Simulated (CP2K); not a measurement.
# C4H6 (methylenecyclopropane) at PM6

Aim: the vertical ionisation energy of C4H6 (methylenecyclopropane) at PM6, from 2 runs. 

The results are computed with CP2K 2026.2.

**What was measured.**

NIST CCCBDB quotes, for the gas: dipole moment 0.4 D.

The results are compared with them further down.

### 1 The system as given

The species is C4H6 (10 atoms), meant as a singlet with charge 0. SMILES: `C=C1CC1`. The shape is that of a PBE0-D4/def2-TZVP optimisation.

Bond lengths: C1–C2 1.314 Å, C2–C3 1.458 Å, C2–C4 1.458 Å, C3–C4 1.528 Å, C1–H5 1.085 Å, C1–H6 1.085 Å, C3–H7 1.085 Å, C3–H8 1.085 Å, C4–H9 1.085 Å, C4–H10 1.085 Å. Some angles: C1–C2–C3 148.4°, C1–C2–C4 148.4°, C3–C2–C4 63.2°, C2–C3–C4 58.4°, C2–C4–C3 58.4°, C2–C1–H5 121.2°, C2–C1–H6 121.2°, C2–C3–H7 118.7°, C2–C3–H8 118.7°, C4–C3–H7 117.7°.

### 2 A single-point energy at PM6

Input file mol.inp:

```
&FORCE_EVAL
    METHOD QUICKSTEP
    &DFT
        CHARGE 0
        MULTIPLICITY 1
        &QS
            METHOD PM6
            EPS_DEFAULT 1.0E-10
            &SE
                &COULOMB
                    CUTOFF [angstrom] 50
                    RC_RANGE [angstrom] 0
                &END COULOMB
                &EXCHANGE
                    CUTOFF [angstrom] 50
                    RC_RANGE [angstrom] 0
                &END EXCHANGE
            &END SE
        &END QS
        &POISSON
            PERIODIC NONE
            POISSON_SOLVER ANALYTIC
        &END POISSON
        &SCF
            SCF_GUESS ATOMIC
            EPS_SCF 1.0E-07
            MAX_SCF 150
            &DIAGONALIZATION
                ALGORITHM STANDARD
            &END DIAGONALIZATION
            &MIXING
                METHOD DIRECT_P_MIXING
                ALPHA 0.4
            &END MIXING
        &END SCF
        &PRINT
            &MOMENTS
                PERIODIC F
                REFERENCE COM
                MAX_MOMENT 1
            &END MOMENTS
            &MO ON
                ENERGIES T
                OCCUPATION_NUMBERS T
                NDIGITS 6
                &EACH
                    QS_SCF 0
                &END EACH
                ADD_LAST NUMERIC
            &END MO
            &HIRSHFELD OFF
            &END HIRSHFELD
        &END PRINT
    &END DFT
    &SUBSYS
        &CELL
            ABC [angstrom] 13.4 13.7 13.5
            PERIODIC NONE
        &END CELL
        &COORD
            C     -1.246550     0.749310    -0.827290
            C     -0.267200     0.160900    -0.177320
            C      0.559730    -1.024530     0.014480
            C      0.756050     0.233700     0.858730
            H     -1.784520     0.237140    -1.617880
            H     -1.546990     1.765000    -0.593050
            H      0.122140    -1.892780     0.496620
            H      1.316520    -1.257730    -0.727620
            H      1.642590     0.831980     0.674530
            H      0.448240     0.197000     1.898790
        &END COORD
        &TOPOLOGY
            &CENTER_COORDINATES
            &END CENTER_COORDINATES
        &END TOPOLOGY
    &END SUBSYS
&END FORCE_EVAL

&GLOBAL
    PROJECT_NAME mol
    RUN_TYPE ENERGY
    PRINT_LEVEL MEDIUM
&END GLOBAL
```

The run is started by

```bash
$ OMP_NUM_THREADS=1 cp2k.psmp mol.inp > mol.out
```

Standard output:

```text
CP2K| version string:                                       CP2K version 2026.2
[...]
 GLOBAL| Method name                                                        CP2K
[...]
 GLOBAL| Run type                                                         ENERGY
[...]
                             - Atoms:                                         10
[...]
                             - Spherical basis functions:                     22
[...]
 Number of electrons:                                                         22
[...]
     1 P_Mix/Diag. 0.40E+00    0.0     0.76009925       -14.1494725428 -1.41E+01
[...]
    17 DIIS/Diag.  0.82E-07    0.0     0.00000010       -20.9426360158 -2.84E-14
  *** SCF run converged in    17 steps ***
  Core-core repulsion energy [eV]:                           1399.72536955750616
  Core Hamiltonian energy [eV]:                              -908.10829129908393
  Two-electron integral energy [eV]:                        -2122.99037170275778
  Electronic energy [eV]:                                   -1969.60347715046260
  Total energy [eV]:                                         -569.87810759295655
  Atomic reference energy [eV]:                               571.48617102578760
  Heat of formation [kcal/mol]:                                37.08282664759236
[...]
 SE_DIPOLE| Moment [Debye]         -0.23206002       0.13960542      -0.15419965
 SE_DIPOLE| Derivative [a.u.]       0.00000000       0.00000000       0.00000000
 ENERGY| Total FORCE_EVAL ( QS ) energy [hartree]            -20.942636015758914
[...]
```

It took 0.22 s on 1 thread of Arm Neoverse V2, shared host.

### 3 The doublet cation at the same level

Input file qs.inp:

```
&GLOBAL
    PROJECT qs
    RUN_TYPE ENERGY
    PRINT_LEVEL MEDIUM
&END GLOBAL

&FORCE_EVAL
    METHOD QUICKSTEP
    &DFT
        CHARGE 1
        MULTIPLICITY 2
        UKS T
        &QS
            METHOD PM6
            EPS_DEFAULT 1.0E-10
            &SE
                &COULOMB
                    CUTOFF [angstrom] 50
                    RC_RANGE [angstrom] 0
                &END COULOMB
                &EXCHANGE
                    CUTOFF [angstrom] 50
                    RC_RANGE [angstrom] 0
                &END EXCHANGE
            &END SE
        &END QS
        &POISSON
            PERIODIC NONE
            POISSON_SOLVER ANALYTIC
        &END POISSON
        # SCF settings
        &SCF
            SCF_GUESS ATOMIC
            EPS_SCF 1.0E-07
            MAX_SCF 150
            &DIAGONALIZATION
                ALGORITHM STANDARD
            &END DIAGONALIZATION
            &MIXING
                METHOD DIRECT_P_MIXING
                ALPHA 0.4
            &END MIXING
        &END SCF
        &PRINT
            &MOMENTS
                PERIODIC F
                REFERENCE COM
                MAX_MOMENT 1
            &END MOMENTS
            &MO ON
                ENERGIES T
                OCCUPATION_NUMBERS T
                NDIGITS 6
                &EACH
                    QS_SCF 0
                &END EACH
                ADD_LAST NUMERIC
            &END MO
            &HIRSHFELD OFF
            &END HIRSHFELD
        &END PRINT
    &END DFT
    &SUBSYS
        # vacuum box
        &CELL
            ABC [angstrom] 13.4 13.7 13.5
            PERIODIC NONE
        &END CELL
        &COORD
            C     -1.246550     0.749310    -0.827290
            C     -0.267200     0.160900    -0.177320
            C      0.559730    -1.024530     0.014480
            C      0.756050     0.233700     0.858730
            H     -1.784520     0.237140    -1.617880
            H     -1.546990     1.765000    -0.593050
            H      0.122140    -1.892780     0.496620
            H      1.316520    -1.257730    -0.727620
            H      1.642590     0.831980     0.674530
            H      0.448240     0.197000     1.898790
        &END COORD
        &TOPOLOGY
            &CENTER_COORDINATES
            &END CENTER_COORDINATES
        &END TOPOLOGY
    &END SUBSYS
&END FORCE_EVAL
```

The run is started by

```bash
$ OMP_NUM_THREADS=1 cp2k.psmp -i qs.inp > qs.out 2>&1
```

Standard output:

```text
CP2K| version string:                                       CP2K version 2026.2
[...]
 GLOBAL| Method name                                                        CP2K
[...]
 GLOBAL| Run type                                                         ENERGY
[...]
                             - Atoms:                                         10
[...]
                             - Spherical basis functions:                     22
[...]
 Number of electrons:                                                         11
[...]
     1 P_Mix/Diag. 0.40E+00    0.0     0.37226501       -13.7771459796 -1.38E+01
[...]
    27 DIIS/Diag.  0.90E-07    0.0     0.00000009       -20.5802838049 -6.25E-13
  *** SCF run converged in    27 steps ***
  Core-core repulsion energy [eV]:                           1399.72536955750616
  Core Hamiltonian energy [eV]:                              -878.27379238751337
  Two-electron integral energy [eV]:                        -2162.93915932301252
  Electronic energy [eV]:                                   -1959.74337204901963
  Total energy [eV]:                                         -560.01800249151347
  Atomic reference energy [eV]:                               571.48617102578760
  Heat of formation [kcal/mol]:                               264.46226998220430
[...]
 SE_DIPOLE| Moment [Debye]          1.71787287      -1.03261928       1.13995892
 SE_DIPOLE| Derivative [a.u.]       0.00000000       0.00000000       0.00000000
 ENERGY| Total FORCE_EVAL ( QS ) energy [hartree]            -20.580283804882015
[...]
```

Run time: 0.24 s. Hardware: 1 thread of Arm Neoverse V2, shared host.

### 4 Summary of results

At PM6:

```
                                          quantity           value
                        singlet C4H6: total energy    -20.94264 Eh
                       singlet C4H6: dipole moment          0.31 D
                         singlet C4H6: HOMO energy       -10.28 eV
                   singlet C4H6: heat of formation   37.1 kcal/mol
                      doublet cation: total energy    -20.58028 Eh
doublet cation: HOMO energy (highest over α and β)       -17.87 eV
                 doublet cation: heat of formation  264.5 kcal/mol
vertical ionisation energy (to the doublet cation)        9.860 eV
```

**Reading.** Removing an electron at fixed nuclei costs 9.86 eV (951 kJ/mol). The measured dipole moment is 0.40 D (NIST CCCBDB); the computed value is 0.09 D (22 %) too low.
